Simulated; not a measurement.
For rock-salt SnTe (cubic form, which distorts at low temperature), PBE (plane waves, PAW) gives:

```
Property                               Result
-----------------------------  --------------
lattice constant a                    6.410 Å
bulk modulus B0                      40.0 GPa
band gap at the measured cell         0.00 eV
formation enthalpy             -0.308 eV/atom
```

Question: What does PBE0 (plane waves, PAW) give for the same quantities?

Answer: 
- lattice constant a: 6.366 Å (falls by 0.7 %)
- bulk modulus: 44.7 GPa (goes up by 12 %)
- band gap at the measured cell: 0.62 eV (grows by 0.62 eV)
- formation enthalpy: -0.331 eV/atom (moves by -0.023 eV/atom)

For comparison: lattice constant a 6.316 Å (measured, room temperature, no zero-point or thermal correction; as tabulated in Maiti et al. (2022), arXiv:2109.01420); bulk modulus 37.8 GPa (measured, temperature not stated, not corrected to a static lattice; as tabulated in Toher et al. (2017), arXiv:1611.05714); band gap 0.3 eV (measured, 4 K, zero-point motion not removed, bulk gap, ARPES or transport; rounded; as tabulated in Ando (2013), arXiv:1304.5693); formation enthalpy -0.315 ± 0.004 eV/atom (measured, 298 K, copied from a table, unchecked, not corrected to a static lattice; as tabulated in Wang et al. (2021), doi:10.1038/s41598-021-94550-5).

Changes are worked out from the printed values.

Unless a cell is named, each level is at its own relaxed cell (PBE 32.92, PBE0 32.25 Å³/atom).

Levels without +SOC leave out spin–orbit coupling, which shifts energies and cells of such heavy elements.

Spin–orbit coupling is included only where a level's name says +SOC; with heavier elements it mostly lowers gaps and can invert bands. A gap of zero means that the bands touch or overlap. Density-functional gaps are differences of (generalised) Kohn–Sham levels.

Caveats: symmetry holds this phase in the static calculation, where it need not be a minimum (PBE, PBE0). The program's density-functional and Hartree–Fock values are scalar-relativistic unless marked +SOC, with PAW data made under PBE.
